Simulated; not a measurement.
NbSi2 in space group P6_222 (No. 180; Nb on 3c, Si on 6i), r²SCAN in a plane-wave PAW code, all energies at zero smearing, with the estimated change up to a 700 eV cutoff added, with one set of potentials and settings (totals compare only within such a set). Cell of 9 atoms (3 Nb, 6 Si): -17530.117 eV.

| element | reference phase | E (eV/atom) |
|---|---|---|
| Nb | Im-3m, 1 atoms in the cell | -4563.6321 |
| Si | Fd-3m, 2 atoms in the cell | -639.0667 |

Formation energy per atom, worked out: (-17530.117 − 3×(-4563.6321) − 6×(-639.0667))/9 = -0.536 eV/atom (-52 kJ per mol of atoms), at 0 K, without zero-point energy or fitted corrections.

Measured, for comparison: ΔH_f (eV/atom) -0.56 [room temperature; 298 K; as given in Amanda Wang, Ryan Kingsbury, Matthew McDermott et al., Scientific Reports (2021), doi:10.1038/s41598-021-94550-5] against -0.54. The calculation is for a static lattice.

The cell was relaxed with r²SCAN under the symmetry of its start. No spin polarisation was allowed. The references are the lowest solids computed at this level, not always the standard phases.

Potentials: the later of the program's two PAW sets.
